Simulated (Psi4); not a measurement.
**C2H2F2 (SMILES C=C(F)F), step by step**

We compute a geometry optimisation (HF/aug-cc-pVDZ), then vibrational wavenumbers, then the energy (MP2/def2-TZVPP) of C2H2F2. 

The results are computed with Psi4 1.11.

**The experiment to reproduce.**

From NIST CCCBDB, for the gas: dipole moment 1.38 D.

The results are compared with them further down.

### 1 The molecule

C2H2F2 has 6 atoms, charge 0, and is taken as a singlet. As SMILES, `C=C(F)F`. The shape is that of a PBE0-D4/def2-TZVP optimisation. The run starts from this shape.

Bond lengths: C1–C2 1.315 Å, C2–F3 1.313 Å, C2–F4 1.313 Å, C1–H5 1.079 Å, C1–H6 1.079 Å. Angles: C1–C2–F3 125.2°, C1–C2–F4 125.2°, F3–C2–F4 109.6°, C2–C1–H5 119.7°, C2–C1–H6 119.7°, H5–C1–H6 120.6°.

### 2 A geometry optimisation at HF/aug-cc-pVDZ (density fitting) (run 1)

calc.py reads:

```python
import psi4

psi4.set_memory(1600000000)
psi4.set_num_threads(1)
psi4.set_output_file('psi4.out', False)

mol = psi4.geometry("""
0 1
C     -0.115900     0.471000    -0.544400
C      0.105000    -0.394600     0.420100
F     -0.454900    -0.363600     1.607600
F      0.919200    -1.422100     0.343000
H      0.394200     0.360600    -1.488400
H     -0.805600     1.284800    -0.384200
symmetry c1
""")

psi4.set_options({
    'basis': 'aug-cc-pVDZ',
    'geom_maxiter': 60,
})

energy_value = psi4.optimize('scf')
print('E =', round(energy_value, 9))
mol.save_xyz_file('final.xyz', False)
for k, v in sorted(psi4.core.scalar_variables().items()):
    print(f'{k:45s} {v:18.10f}')
```

On the command line:

```sh
python calc.py
```

psi4.out:

```text
[...]
  Running in c1 symmetry.
[...]
  Nuclear repulsion =  118.253191627133290
[...]
  Multiplicity = 1
[...]
  Nalpha       = 16
  Nbeta        = 16
[...]
    Number of basis functions: 110
[...]
   @DF-RHF iter   1:  -275.66476155117721   -5.71102e-01   4.31811e-03 ADIIS/DIIS
[...]
   @DF-RHF iter   7:  -275.77665565250521   -1.10845e-11   9.02800e-09 DIIS
[...]
  @DF-RHF Final Energy:  -275.77665565250521
   => Energetics <=
    Nuclear Repulsion Energy =            118.8999812804976273
    One-Electron Energy =                -617.1759796545962899
    Two-Electron Energy =                 222.4993427215934787
    Total Energy =                       -275.7766556525051556
[...]
  -Total Gradient:
     Atom            X                  Y                   Z
    ------   -----------------  -----------------  -----------------
       1        0.000009168491    -0.000034835211     0.000039089016
       2       -0.000061988167     0.000251943105    -0.000278361202
       3       -0.000053073341    -0.000023507354     0.000154033013
       4        0.000091777682    -0.000134975290     0.000020922702
       5       -0.000011635950    -0.000014910467     0.000049138137
       6        0.000025751283    -0.000043714783     0.000015178335
[...]
    Final optimized geometry and variables:
    Molecular point group: c1
    Full point group: C1
    Geometry (in Angstrom), charge = 0, multiplicity = 1:
    C           -0.244238748170     0.957008642682    -1.066379279899
    C           -0.024416188633     0.095694063302    -0.106624894715
    F           -0.579128103904     0.123278389575     1.075099632869
    F            0.784220221355    -0.926908360254    -0.179630364298
    H            0.264879188390     0.846333437997    -2.007686530321
    H           -0.932220710679     1.768459428360    -0.905950256694
[...]
```

Standard output:

```text
Optimizer: Optimization complete!
E = -275.776655653
CURRENT ENERGY                                   -275.7766556525
CURRENT REFERENCE ENERGY                         -275.7766556525
DD SOLVATION ENERGY                                 0.0000000000
HF KINETIC ENERGY                                 275.6056555552
HF POTENTIAL ENERGY                              -551.3823112077
HF TOTAL ENERGY                                  -275.7766556525
HF VIRIAL RATIO                                     2.0006204521
NUCLEAR REPULSION ENERGY                          118.8999812805
ONE-ELECTRON ENERGY                              -617.1759796546
OPTIMIZATION ITERATIONS                             3.0000000000
PCM POLARIZATION ENERGY                             0.0000000000
PE ENERGY                                           0.0000000000
SCF ITERATION ENERGY                             -275.7766556525
SCF ITERATIONS                                      7.0000000000
SCF TOTAL ENERGY                                 -275.7766556525
TWO-ELECTRON ENERGY                               222.4993427216
```

Run time: 8.7 s. Hardware: 1 thread of Intel Xeon Platinum 8259CL at 2.50GHz (Skylake/Cascade Lake), shared host; peak memory 0.28 GiB.

Steps, from the record of the run:

| step | energy from the first frame kept (eV) | largest force (eV/Å) |
| --- | --- | --- |
| 0 | 0.0000 | 0.4465 |
| 1 | -0.0054 | 0.1908 |
| 2 | -0.0056 | 0.0196 |

After the run. Bond lengths: C1–C2 1.308 Å, C2–F3 1.306 Å, C2–F4 1.306 Å, C1–H5 1.076 Å, C1–H6 1.076 Å. Angles: C1–C2–F3 125.4°, C1–C2–F4 125.4°, F3–C2–F4 109.3°, C2–C1–H5 119.6°, C2–C1–H6 119.6°, H5–C1–H6 120.7°.

### 3 Vibrational wavenumbers at HF/aug-cc-pVDZ (density fitting) (run 2)

c2h2f2.dat reads:

```
memory 1600 mb

molecule system {
  C
  C 1 1.308172
  F 2 1.305733 1 125.35825
  F 2 1.305733 3 109.2834 1 -179.99883
  H 1 1.075876 2 119.64652 3 -179.99884
  H 1 1.075876 5 120.70726 2 -179.99919
}

set basis aug-cc-pVDZ
set t 298.15
set rotational_symmetry_number 2

e_tot, wfn = frequency("scf", return_wfn=True)
```

On the command line:

```sh
psi4 -i c2h2f2.dat -o c2h2f2.out -n 1
```

c2h2f2.out:

```text
[...]
  Running in c1 symmetry.
[...]
  Nuclear repulsion =  118.899975188238585
[...]
  Multiplicity = 1
[...]
  Nalpha       = 16
  Nbeta        = 16
[...]
    Number of basis functions: 110
[...]
   @DF-RHF iter   1:  -275.66561205377786   -5.28675e-01   4.31082e-03 DIIS/ADIIS
[...]
  -Total Gradient:
     Atom            X                  Y                   Z
    ------   -----------------  -----------------  -----------------
       1       -0.000000176846     0.000000210900     0.000052907517
       2       -0.000002800109    -0.000000159325    -0.000380118923
       3        0.000001060729    -0.000113056065     0.000119487200
       4        0.000000961982     0.000113071749     0.000119613589
       5        0.000000534490    -0.000029103467     0.000043907974
       6        0.000000419754     0.000029036207     0.000044202645
[...]
   @DF-RHF iter  11:  -275.77665565270104   -3.02407e-11   6.28808e-09 DIIS
[...]
  @DF-RHF Final Energy:  -275.77665565270104
   => Energetics <=
    Nuclear Repulsion Energy =            118.8999751882385851
    One-Electron Energy =                -617.1759623232831018
    Two-Electron Energy =                 222.4993314823434787
    Total Energy =                       -275.7766556527010380
[...]
  ==> Harmonic Vibrational Analysis <==
[...]
  Freq [cm^-1]                 472.4053            588.1142            704.9835
[...]
  IR activ [km/mol]             0.9373              5.4438              0.0222
[...]
  Freq [cm^-1]                 787.9118            963.2831           1005.4413
[...]
  IR activ [km/mol]             0.0000             83.5946             98.8621
[...]
  Freq [cm^-1]                1041.8514           1435.0808           1517.3256
[...]
  IR activ [km/mol]            23.0553             244.5835             6.1646
[...]
  Freq [cm^-1]                1928.3285           3353.9823           3462.9665
[...]
```

The script printed:

```text
Warning: used thermodynamics relations inappropriate for low-frequency modes: ['472.4053' '588.1142']
```

Run time: 72 s. Hardware: 1 thread of Intel Xeon Platinum 8259CL at 2.50GHz (Skylake/Cascade Lake), shared host; peak memory 0.34 GiB.

### 4 A single-point energy at MP2/def2-TZVPP (density fitting, density fitting for correlation) (run 3)

c2h2f2.xyz reads:

```xyz
6
C2H2F2
C     -0.114959     0.467254    -0.540241
C      0.104864    -0.394060     0.419514
F     -0.449848    -0.366476     1.601238
F      0.913500    -1.416663     0.346508
H      0.394159     0.356579    -1.481548
H     -0.802941     1.278705    -0.379812
```

job.py reads:

```python
import psi4

psi4.set_memory('1600 MB')
psi4.set_num_threads(1)
psi4.core.set_output_file('psi4.out', False)

with open('c2h2f2.xyz') as f:
    atoms = ''.join(f.readlines()[2:])
geom = psi4.geometry('0 1\n' + atoms + 'symmetry c1')

psi4.set_options(dict(basis='def2-TZVPP', num_frozen_docc=4))

result = psi4.energy('mp2', molecule=geom)
print('E =', round(result, 9))
```

On the command line:

```sh
python job.py
```

psi4.out:

```text
[...]
  Running in c1 symmetry.
[...]
  Nuclear repulsion =  118.899984046435421
[...]
  Multiplicity = 1
[...]
  Nalpha       = 16
  Nbeta        = 16
[...]
    Number of basis functions: 152
[...]
   @DF-RHF iter   1:  -275.75916071239811   -5.29580e-01   3.17999e-03 DIIS/ADIIS
[...]
   @DF-RHF iter  11:  -275.86510487452136   -4.67253e-11   6.30192e-09 DIIS
[...]
    Orbital Energies [Eh]
    ---------------------
    Doubly Occupied:
       1A    -26.345480     2A    -26.345457     3A    -11.423320
       4A    -11.237343     5A     -1.713222     6A     -1.643526
       7A     -1.074102     8A     -0.892222     9A     -0.810175
      10A     -0.769874    11A     -0.755291    12A     -0.692586
      13A     -0.669855    14A     -0.639042    15A     -0.597183
      16A     -0.392895
[...]
  @DF-RHF Final Energy:  -275.86510487452136
   => Energetics <=
    Nuclear Repulsion Energy =            118.8999840464354207
    One-Electron Energy =                -617.5270325183062141
    Two-Electron Energy =                 222.7619435973494433
    Total Energy =                       -275.8651048745213643
[...]
 Multipole Moments:
 ------------------------------------------------------------------------------------
     Multipole            Electronic (a.u.)      Nuclear  (a.u.)        Total (a.u.)
 ------------------------------------------------------------------------------------
 L = 1.  Multiply by 2.5417464519 to convert [e a0] to [Debye]
 Dipole X            :          0.7292999           -0.8190872           -0.0897872
 Dipole Y            :         -2.8575908            3.2093964            0.3518056
 Dipole Z            :          3.1841764           -3.5761903           -0.3920139
 Magnitude           :                                                    0.5343256
[...]
```

The script printed:

```text
E = -276.674434899
```

It took 3.9 s on 1 thread of Intel Xeon Platinum 8259CL at 2.50GHz (Skylake/Cascade Lake), shared host; peak memory 0.27 GiB.

### 5 Outcome

```
                                                                        quantity             value
                                  run 1, HF/aug-cc-pVDZ: total energy at the end     -275.77666 Eh
                                            run 1, HF/aug-cc-pVDZ: dipole moment            1.45 D
                                              run 1, HF/aug-cc-pVDZ: HOMO energy         -10.70 eV
                                              run 1, HF/aug-cc-pVDZ: LUMO energy           1.03 eV
                                            run 1, HF/aug-cc-pVDZ: HOMO–LUMO gap          11.73 eV
                               run 2, HF/aug-cc-pVDZ: lowest harmonic wavenumber          472 cm⁻¹
                              run 2, HF/aug-cc-pVDZ: highest harmonic wavenumber         3463 cm⁻¹
                                        run 2, HF/aug-cc-pVDZ: zero-point energy      103.2 kJ/mol
run 2, HF/aug-cc-pVDZ: ideal-gas entropy at 298.15 K (symmetry number 2 as used)  62.8 cal/(mol K)
                                             run 3, MP2/def2-TZVPP: total energy     -276.67443 Eh
                      run 3, MP2/def2-TZVPP: HOMO energy (Hartree–Fock orbitals)         -10.69 eV
                      run 3, MP2/def2-TZVPP: LUMO energy (Hartree–Fock orbitals)           4.61 eV
                    run 3, MP2/def2-TZVPP: HOMO–LUMO gap (Hartree–Fock orbitals)          15.31 eV
              run 3, MP2/def2-TZVPP: correlation energy (4 core orbitals frozen)        -809.3 mEh
```

**Reading.** The optimisation (run 1, HF/aug-cc-pVDZ) took 3 steps and changed the energy by -0.006 eV. All 12 modes (run 2, HF/aug-cc-pVDZ) are real, so the shape is a minimum at this level. At HF/aug-cc-pVDZ: Experiment gives 1.38 D for the dipole moment (NIST CCCBDB), so the computed value is 0.07 D (5 %) too high.
